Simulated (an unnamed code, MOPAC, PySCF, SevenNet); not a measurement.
Equilibrium lattice constant a of zinc-blende AlP: levels of theory against measurement

Reference value: 5.451 Å (measured, static lattice: zero-point anharmonic expansion removed; as tabulated in Mejia-Rodriguez and Trickey (2018), arXiv:1807.09216).

```csv
level (code),value (Å),error (%)
PM6 semi-empirical Hartree-Fock (MOPAC),5.514,+1.16
SevenNet-l3i5,5.500,+0.90
PBE (unnamed code),5.508,+1.05
rVV10 (unnamed code),5.517,+1.21
PBE0 (unnamed code),5.473,+0.40
Hartree–Fock (unnamed code),5.538,+1.60
CCSD (PySCF),5.462 ± 0.02,+0.20
```

Closest by central value: CCSD (+0.20 %), but its bar of ± 0.02 Å spans both the reference and the PBE0 value, so the order of CCSD and PBE0 is not settled. Among them Hartree–Fock (+1.60 %) misses by most. Within 2 %: PM6 semi-empirical Hartree-Fock (MOPAC), SevenNet-l3i5, PBE, rVV10, PBE0, Hartree–Fock, CCSD. All 7 central values lie above the reference, that of CCSD by less than its bar.

A ± on a computed value is a rough bar: the spread of its extrapolation, a floor set from checks against published values, or a statistical error. PM6 semi-empirical Hartree-Fock (MOPAC): the method was fitted mainly to molecules. PM6 semi-empirical Hartree-Fock (MOPAC): the run uses a supercell at the zone centre in place of a k mesh. Cutoffs and k meshes differ between the levels. The unnamed code's density-functional and Hartree–Fock values are scalar-relativistic unless marked +SOC, with PAW data made under PBE.

Machine-learned potentials (SevenNet-l3i5) are trained on DFT data: a solid inside that data is no test of them.

Differences are worked out from the printed values.

The unnamed code is a program for electronic structure.
